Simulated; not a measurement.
**AlBH (quartet): correlated methods under varied settings at distance B1–Al2 = 2.171 Å**

Aim: run AlBH (quartet) at one geometry under a spread of methods and options, and see what each costs and gives.

Method: the settings change from run to run; program: unnamed code, Gaussian basis.

26 further runs of the same task are left out: 22 that didn't finish, 4 set aside as unsound or not needed.

### 1 What is computed

The geometry derives from a PBE0/def2-TZVP stationary point (not a proven minimum). One bond is set to the value named and the two fragments are kept rigid.

3 atoms, charge 0, spin multiplicity 4.

Atoms are counted from 1 here; the program's logs count them from 0.

Bond lengths: B1–Al2 2.171 Å, B1–H3 1.185 Å. Angles: Al2–B1–H3 180.0°.

Coordinates:

```
B     0.0000    0.0000    0.3286
Al    0.0000    0.0000   -1.8424
H     0.0000    0.0000    1.5137
```

### 2 CASCI(5,7)/cc-pVDZ

The input, in.yaml:

```yaml
crystal:
  periodic: [false, false, false]
  atoms:
    - {symbol: B, position_ang: [0.000000, 0.000000, 0.328633]}
    - {symbol: Al, position_ang: [0.000000, 0.000000, -1.842367]}
    - {symbol: H, position_ang: [0.000000, 0.000000, 1.513733]}
basis:
  gaussian: {orbitals: cc-pVDZ}
magnetization: {spin_polarized: false, initial_magnetization: 3}
correlation: {active_space: {window: {electrons: 5, orbitals: 7}, fixed_orbitals: true}}
accuracy: high
```

The run is started by

```bash
dft run in.yaml --threads 1 --pin off --events-out ev --progress --plain --max-ram 2393MiB
```

Output:

```text
Functional definition: HF
  name "HF"
  cite "Fock, Z. Phys. 61, 126 (1930) doi:10.1007/BF01340294"
  parent pbe
  exchange = exact_x
  correlation = 0
711 factors; integrals over basis functions are off by at most 3.4e-9 eV
mean field evaluation 1: about -7265.6467 eV, gradient 8.6e0 eV
mean field evaluation 2: about -7265.6656 eV, gradient 8.6e0 eV
mean field evaluation 4: about -7266.5571 eV, gradient 2.9e0 eV
mean field evaluation 8: about -7266.6510 eV, gradient 3.8e-1 eV
mean field evaluation 16: about -7266.6965 eV, gradient 5.2e-4 eV
mean field evaluation 32: about -7266.6965 eV, gradient 6.0e-6 eV
mean field evaluation 64: about -7265.6467 eV, gradient 8.6e0 eV
mean field evaluation 96: about -7266.6967 eV, gradient 8.4e-3 eV
mean field evaluation 128: about -7266.6208 eV, gradient 5.5e-1 eV
mean field -7266.69674183 eV, -267.0461797184 hartree, gradient 4.3e-8 eV, S^2 3.750000; 7 other end points of the search recorded, 0 dependent functions left out
reference -7266.69674183 eV, -267.0461797184 hartree; 11, 8 occupied and 26, 29 virtual orbitals, 711 factors
state -7267.36463752 eV, -267.0707244323 hartree
Total energy: -7267.36463752 eV, -267.0707244323 hartree
```

Run time: 1.2 s. Hardware: 1 thread of Arm Neoverse V1, shared host.

From the report: 68 determinants; active occupations 1.96, 1.02, 0.97, 0.97, 0.04, 0.04, 0.01.

### 3 BCCD on ROHF/6-31G

in.yaml: that of step 2 with these lines changed.

```diff
@@ -7,5 +7,6 @@
 basis:
-  gaussian: {orbitals: cc-pVDZ}
+  gaussian: {orbitals: 6-31G}
 magnetization: {spin_polarized: false, initial_magnetization: 3}
-correlation: {active_space: {window: {electrons: 5, orbitals: 7}, fixed_orbitals: true}}
+correlation: {method: bccd, electrons: outside_noble_gas}
 accuracy: high
+output: {forces: true}
```

Same command.

Output, shortened:

```text
Functional definition: HF
  name "HF"
  cite "Fock, Z. Phys. 61, 126 (1930) doi:10.1007/BF01340294"
  parent pbe
[...]
515 factors; integrals over basis functions are off by at most 3.5e-9 eV
[...]
mean field -7265.85168055 eV, -267.0151242891 hartree, gradient 4.3e-8 eV, S^2 3.750000; 7 other end points of the search recorded, 0 dependent functions left out
[...]
determinant -7265.85168055 eV, -267.0151242891 hartree, with singles and doubles -7268.39455527 eV, -267.1085732114 hartree
determinant -7265.84730047 eV, -267.0149633241 hartree, with singles and doubles -7268.39357415 eV, -267.1085371559 hartree
determinant -7264.35302388 eV, -266.9600496722 hartree, with singles and doubles -7266.17212179 eV, -267.0269002876 hartree
determinant -7262.78723433 eV, -266.9025079675 hartree, with singles and doubles -7265.82952445 eV, -267.0143100675 hartree
[...]
determinant -7265.84730047 eV, -267.0149633241 hartree, with singles and doubles -7268.39389217 eV, -267.1085488429 hartree
6 core orbitals not correlated: weight in the atoms' cores, before any rotation towards them, 1.000 or more for the frozen orbitals, at most 0.000 for the correlated occupied ones
reference -7265.84730047 eV, -267.0149633241 hartree; 5, 2 occupied and 13, 16 virtual orbitals, 515 factors
second order -1.88721205 eV of doubles, -0.03210831 eV of singles
cycle   1  -2.54961193 eV  change   -3.0e-3 eV  update   1.4e-2
[...]
cycle  23  -2.54278143 eV  change   9.1e-11 eV  update  4.3e-10
[...]
Total energy: -7268.39008190 eV, -267.1084088183 hartree
Atom 0 at     0.000000     0.000000     0.328633 Å, force     0.000000     0.000000    -2.178470 eV/Å
Atom 1 at     0.000000     0.000000    -1.842367 Å, force    -0.000000     0.000000     1.878863 eV/Å
Atom 2 at     0.000000     0.000000     1.513733 Å, force    -0.000000    -0.000000     0.299607 eV/Å
Dipole moment:    -0.000000     0.000000    -0.296206 e Å
```

It took 2 s on 1 thread of Arm Neoverse V1, shared host.

From the report: correlation -2.5428 eV; largest double amplitude 0.12.

### 4 CASCI(3,7)/6-31G

The input, in.yaml:

```yaml
crystal:
  periodic: [false, false, false]
  atoms:
    - {symbol: B, position_ang: [0.000000, 0.000000, 0.328633]}
    - {symbol: Al, position_ang: [0.000000, 0.000000, -1.842367]}
    - {symbol: H, position_ang: [0.000000, 0.000000, 1.513733]}
basis:
  gaussian: {orbitals: 6-31G, point_charges: [{charge: -1.00, position_ang: [3.691, -0.413, -0.649]}]}
magnetization: {spin_polarized: false, initial_magnetization: 3}
correlation: {active_space: {window: {electrons: 3, orbitals: 7}, fixed_orbitals: true, states: [{multiplicity: 4, weights: [0.5, 0.5, 1]}]}}
scf: {lower_state_search: off}
output: {forces: true}
```

Same command.

Output, shortened:

```text
Functional definition: HF
  name "HF"
  cite "Fock, Z. Phys. 61, 126 (1930) doi:10.1007/BF01340294"
  parent pbe
[...]
491 factors; integrals over basis functions are off by at most 1.6e-7 eV
[...]
mean field -7265.98617310 eV, -267.0200667990 hartree, gradient 7.5e-6 eV, S^2 3.750000; 0 other end points of the search recorded, 0 dependent functions left out
reference -7265.98617310 eV, -267.0200667990 hartree; 11, 8 occupied and 13, 16 virtual orbitals, 491 factors
state -7266.26579761 eV, -267.0303428103 hartree
state -7264.33770349 eV, -266.9594866584 hartree
state -7264.09347777 eV, -266.9505115287 hartree
[...]
Total energy: -7264.69761416 eV, -266.9727131315 hartree
Atom 0 at     0.000000     0.000000     0.328633 Å, force    -0.042033     0.004704    -0.184066 eV/Å
Atom 1 at     0.000000     0.000000    -1.842367 Å, force     0.199463    -0.022319     0.442688 eV/Å
Atom 2 at     0.000000     0.000000     1.513733 Å, force     0.050485    -0.005649    -0.212581 eV/Å
Dipole moment:     0.315004    -0.035247    -0.040213 e Å
Checks for a lower state left out: starts, cluster_reference, orbital_swaps, neighbouring_geometries, increment
```

Run time: 0.49 s. Hardware: 1 thread of Arm Neoverse V1, shared host.

From the report: 35 determinants; active occupations (of the averaged states) 1.00, 0.74, 0.50, 0.49, 0.26, 0.00, 0.00.

### 5 HF/def2-SVPD

The input, in.yaml:

```yaml
crystal:
  periodic: [false, false, false]
  atoms:
    - {symbol: B, position_ang: [0.000000, 0.000000, 0.328633]}
    - {symbol: Al, position_ang: [0.000000, 0.000000, -1.842367]}
    - {symbol: H, position_ang: [0.000000, 0.000000, 1.513733]}
basis:
  gaussian: {orbitals: def2-SVPD, point_charges: [{charge: 1.00, position_ang: [3.282, -0.961, -0.092]}]}
magnetization: {spin_polarized: false, initial_magnetization: 3}
hamiltonian: {xc: hf}
accuracy: high
scf: {lower_state_search: light}
output: {forces: true, orbitals: {seedname: orbitals}}
```

Same command.

Output, shortened:

```text
Functional definition: HF
  name "HF"
  cite "Fock, Z. Phys. 61, 126 (1930) doi:10.1007/BF01340294"
  parent pbe
[...]
898 factors; integrals over basis functions are off by at most 3.7e-9 eV
[...]
mean field -7264.76474348 eV, -266.9751800886 hartree, gradient 2.8e-8 eV, S^2 3.750000; 0 other end points of the search recorded, 0 dependent functions left out
[...]
reference -7264.76474348 eV, -266.9751800886 hartree; 11, 8 occupied and 41, 44 virtual orbitals, 898 factors
Total energy: -7264.76474348 eV, -266.9751800886 hartree
Atom 0 at     0.000000     0.000000     0.328633 Å, force     0.595155    -0.174267    -2.868620 eV/Å
Atom 1 at     0.000000     0.000000    -1.842367 Å, force     0.249858    -0.073161     2.913243 eV/Å
Atom 2 at     0.000000     0.000000     1.513733 Å, force     0.019497    -0.005709     0.002815 eV/Å
Dipole moment:    -0.798330     0.233758    -0.700948 e Å
```

It took 1.4 s on 1 thread of Arm Neoverse V1, shared host.

### 6 BCCD on ROHF/6-31G

The input, in.yaml:

```yaml
crystal:
  periodic: [false, false, false]
  atoms:
    - {symbol: B, position_ang: [0.000000, 0.000000, 0.328633]}
    - {symbol: Al, position_ang: [0.000000, 0.000000, -1.842367]}
    - {symbol: H, position_ang: [0.000000, 0.000000, 1.513733]}
basis:
  gaussian: {orbitals: 6-31G, fitting: {mean_field: def2-universal-jkfit}}
magnetization: {spin_polarized: false, initial_magnetization: 3}
correlation: {method: bccd, electrons: valence}
scf: {lower_state_search: off}
```

The command is unchanged.

Output, shortened:

```text
Functional definition: HF
  name "HF"
  cite "Fock, Z. Phys. 61, 126 (1930) doi:10.1007/BF01340294"
  parent pbe
[...]
221 factors; integrals over basis functions are off by at most 4.2e-2 eV
[...]
mean field -7265.85098886 eV, -267.0150988700 hartree, gradient 1.8e-6 eV, S^2 3.750000; 0 other end points of the search recorded, 0 dependent functions left out
6 core orbitals not correlated: weight in the atoms' cores, before any rotation towards them, 1.000 or more for the frozen orbitals, at most 0.000 for the correlated occupied ones
reference -7265.85098886 eV, -267.0150988700 hartree; 5, 2 occupied and 13, 16 virtual orbitals, 221 factors
second order -1.79918968 eV of doubles, -0.03352696 eV of singles
cycle   1  -2.23188215 eV  change   -4.0e-1 eV  update   8.3e-2
[...]
cycle  13  -2.53841038 eV  change    3.6e-6 eV  update   5.8e-6
Total energy: -7268.38939924 eV, -267.1083837309 hartree
Checks for a lower state left out: stability, starts, cluster_reference, orbital_swaps, neighbouring_geometries, increment
```

Wall time 0.33 s (1 thread of Arm Neoverse V1, shared host).

From the report: correlation -2.5384 eV; largest double amplitude 0.12.

### 7 BCCD on ROHF/6-31G

The input, in.yaml:

```yaml
crystal:
  periodic: [false, false, false]
  atoms:
    - {symbol: B, position_ang: [0.000000, 0.000000, 0.328633]}
    - {symbol: Al, position_ang: [0.000000, 0.000000, -1.842367]}
    - {symbol: H, position_ang: [0.000000, 0.000000, 1.513733]}
basis:
  gaussian: {orbitals: 6-31G}
magnetization: {spin_polarized: false, initial_magnetization: 3}
correlation: {method: bccd, electrons: outside_noble_gas}
```

Same command.

Output, shortened:

```text
Functional definition: HF
  name "HF"
  cite "Fock, Z. Phys. 61, 126 (1930) doi:10.1007/BF01340294"
  parent pbe
[...]
296 factors; integrals over basis functions are off by at most 2.5e-4 eV
[...]
mean field -7265.85163381 eV, -267.0151225713 hartree, gradient 1.9e-6 eV, S^2 3.750000; 7 other end points of the search recorded, 0 dependent functions left out
[...]
determinant -7265.85163381 eV, -267.0151225713 hartree, with singles and doubles -7268.39451506 eV, -267.1085717338 hartree
determinant -7265.84725344 eV, -267.0149615958 hartree, with singles and doubles -7268.39353361 eV, -267.1085356662 hartree
determinant -7264.35296821 eV, -266.9600476263 hartree, with singles and doubles -7266.17206706 eV, -267.0268982761 hartree
determinant -7262.78720190 eV, -266.9025067758 hartree, with singles and doubles -7265.82948426 eV, -267.0143085906 hartree
determinant -7265.85163381 eV, -267.0151225713 hartree, with singles and doubles -7268.39450466 eV, -267.1085713515 hartree
determinant -7265.84725344 eV, -267.0149615958 hartree, with singles and doubles -7268.39385161 eV, -267.1085473525 hartree
6 core orbitals not correlated: weight in the atoms' cores, before any rotation towards them, 1.000 or more for the frozen orbitals, at most 0.000 for the correlated occupied ones
reference -7265.84725344 eV, -267.0149615958 hartree; 5, 2 occupied and 13, 16 virtual orbitals, 296 factors
second order -1.88721013 eV of doubles, -0.03211003 eV of singles
cycle   1  -2.54961848 eV  change   -3.0e-3 eV  update   1.4e-2
[...]
cycle  10  -2.54278899 eV  change   -5.8e-7 eV  update   3.7e-6
Total energy: -7268.39004243 eV, -267.1084073676 hartree
```

Run time: 0.94 s. Hardware: 1 thread of Arm Neoverse V1, shared host.

From the report: correlation -2.5428 eV; largest double amplitude 0.12.

### 8 CASSCF(9,7)/def2-SVP

in.yaml: that of step 7 with these lines changed.

```diff
@@ -7,4 +7,4 @@
 basis:
-  gaussian: {orbitals: 6-31G}
+  gaussian: {orbitals: def2-SVP}
 magnetization: {spin_polarized: false, initial_magnetization: 3}
-correlation: {method: bccd, electrons: outside_noble_gas}
+correlation: {active_space: {window: {electrons: 9, orbitals: 7}, states: [{multiplicity: 4, weights: [1, 0.5, 1]}, {multiplicity: 6, weights: [1]}]}}
```

Same command.

Output, shortened:

```text
Functional definition: HF
  name "HF"
  cite "Fock, Z. Phys. 61, 126 (1930) doi:10.1007/BF01340294"
  parent pbe
[...]
590 factors; integrals over basis functions are off by at most 1.8e-7 eV
[...]
mean field -7263.87502816 eV, -266.9424836537 hartree, gradient 4.7e-6 eV, S^2 3.750000; 6 other end points of the search recorded, 0 dependent functions left out
reference -7263.87502816 eV, -266.9424836537 hartree; 11, 8 occupied and 26, 29 virtual orbitals, 590 factors
state -7264.27032355 eV, -266.9570104913 hartree
state -7262.56012340 eV, -266.8941617949 hartree
state -7262.33848267 eV, -266.8860166481 hartree
state -7259.67723996 eV, -266.7882177826 hartree
Total energy: -7262.16174511 eV, -266.8795216627 hartree
```

Run time: 3 s. Hardware: 1 thread of Arm Neoverse V1, shared host.

From the report: 245 determinants; active occupations (of the averaged states) 2.00, 2.00, 1.59, 1.11, 0.86, 0.80, 0.65.

### 9 HF/6-31G*

The input, in.yaml:

```yaml
crystal:
  periodic: [false, false, false]
  atoms:
    - {symbol: B, position_ang: [0.000000, 0.000000, 0.328633]}
    - {symbol: Al, position_ang: [0.000000, 0.000000, -1.842367]}
    - {symbol: H, position_ang: [0.000000, 0.000000, 1.513733]}
basis:
  gaussian: {orbitals: "6-31G*"}
magnetization: {spin_polarized: false, initial_magnetization: 3}
hamiltonian: {xc: hf}
scf: {lower_state_search: full}
output: {orbitals: {seedname: orbitals}}
```

Same command.

Output, shortened:

```text
Functional definition: HF
  name "HF"
  cite "Fock, Z. Phys. 61, 126 (1930) doi:10.1007/BF01340294"
  parent pbe
[...]
336 factors; integrals over basis functions are off by at most 1.2e-3 eV
[...]
mean field -7266.17038985 eV, -267.0268366399 hartree, gradient 1.6e-5 eV, S^2 3.750000; 8 other end points of the search recorded, 0 dependent functions left out
reference -7266.17038985 eV, -267.0268366399 hartree; 11, 8 occupied and 25, 28 virtual orbitals, 336 factors
Total energy: -7266.17038985 eV, -267.0268366399 hartree
```

Wall time 0.78 s (1 thread of Arm Neoverse V1, shared host).

### 10 CCSDT(Q)/B on UHF/6-31G

The input, in.yaml:

```yaml
crystal:
  periodic: [false, false, false]
  atoms:
    - {symbol: B, position_ang: [0.000000, 0.000000, 0.328633]}
    - {symbol: Al, position_ang: [0.000000, 0.000000, -1.842367]}
    - {symbol: H, position_ang: [0.000000, 0.000000, 1.513733]}
basis:
  gaussian: {orbitals: 6-31G}
magnetization: {spin_polarized: true, initial_magnetization: 3}
correlation: {method: ccsdt_q_b, electrons: outside_noble_gas}
accuracy: high
output: {forces: true}
```

Launched as before.

Output, shortened:

```text
Functional definition: HF
  name "HF"
  cite "Fock, Z. Phys. 61, 126 (1930) doi:10.1007/BF01340294"
  parent pbe
[...]
515 factors; integrals over basis functions are off by at most 3.5e-9 eV
[...]
mean field -7265.93787968 eV, -267.0182920487 hartree, gradient 3.0e-8 eV, S^2 3.769630; 11 other end points of the search recorded, 0 dependent functions left out
determinant -7265.93787968 eV, -267.0182920487 hartree, with singles and doubles -7268.40365530 eV, -267.1089076314 hartree
determinant -7265.93325414 eV, -267.0181220630 hartree, with singles and doubles -7268.40258382 eV, -267.1088682550 hartree
determinant -7264.47163683 eV, -266.9644086177 hartree, with singles and doubles -7266.17594978 eV, -267.0270409636 hartree
determinant -7262.88477927 eV, -266.9060926779 hartree, with singles and doubles -7265.84471390 eV, -267.0148682694 hartree
[...]
6 core orbitals not correlated: weight in the atoms' cores, before any rotation towards them, 1.000 or more for the frozen orbitals, at most 0.000 for the correlated occupied ones
reference -7265.93325414 eV, -267.0181220630 hartree; 5, 2 occupied and 13, 16 virtual orbitals, 515 factors
second order -1.88226232 eV of doubles, -0.00000000 eV of singles
cycle   1  -2.23943655 eV  change   -3.6e-1 eV  update   7.6e-2
[...]
cycle  26  -2.58444827 eV  change  -4.3e-10 eV  update  4.5e-10
perturbative correction -0.01078449 eV, -0.0003963228 hartree
[...]
Total energy: -7268.52848690 eV, -267.1134951080 hartree
Atom 0 at     0.000000     0.000000     0.328633 Å, force    -0.000000     0.000000    -2.077168 eV/Å
Atom 1 at     0.000000     0.000000    -1.842367 Å, force    -0.000000    -0.000000     1.724293 eV/Å
Atom 2 at     0.000000     0.000000     1.513733 Å, force     0.000000    -0.000000     0.352876 eV/Å
Dipole moment:    -0.000000    -0.000000    -0.285533 e Å
```

It took 11 s on 1 thread of Arm Neoverse V1, shared host.

From the report: ⟨S²⟩ of the determinant 3.771 (pure quartet: 3.75); correlation -2.5952 eV; T1 0.025; largest double amplitude 0.14.

### 11 All runs side by side

Where basis and cores are those of an earlier FCI/6-31G run (-7268.5324 eV), and the state is the same kind, the miss against it is given.

```tsv
level	correlated	functions	energy (eV)	from FCI (meV)	time
CASCI(5,7)/cc-pVDZ		37	-7267.3646		1.2 s
BCCD on ROHF/6-31G	outside noble gas	24	-7268.3901	142.3	2 s
CASCI(3,7)/6-31G (mean of several states, beside a point charge)		24	-7264.6976		0.49 s
HF/def2-SVPD (beside a point charge)		52	-7264.7647		1.4 s
BCCD on ROHF/6-31G	valence	24	-7268.3894	143.0	0.33 s
BCCD on ROHF/6-31G	outside noble gas	24	-7268.3900	142.4	0.94 s
CASSCF(9,7)/def2-SVP (mean of several states)		37	-7262.1617		3 s
HF/6-31G*		36	-7266.1704		0.78 s
CCSDT(Q)/B on UHF/6-31G	outside noble gas	24	-7268.5285	3.9	11 s
```

### 12 Results

| quantity | value |
| --- | --- |
| runs | 9 |
| quickest | BCCD on ROHF/6-31G, 0.33 s |
| slowest | CCSDT(Q)/B on UHF/6-31G, 11 s |

In words: Total energies in different bases, with other cores or another treatment of relativity can't be set against each other. CCSDT(Q)/B on UHF/6-31G took 32 times as long as BCCD on ROHF/6-31G; the jobs differ in more than the method. Among the correlated runs with a miss given, it spans +4 to +143 meV.
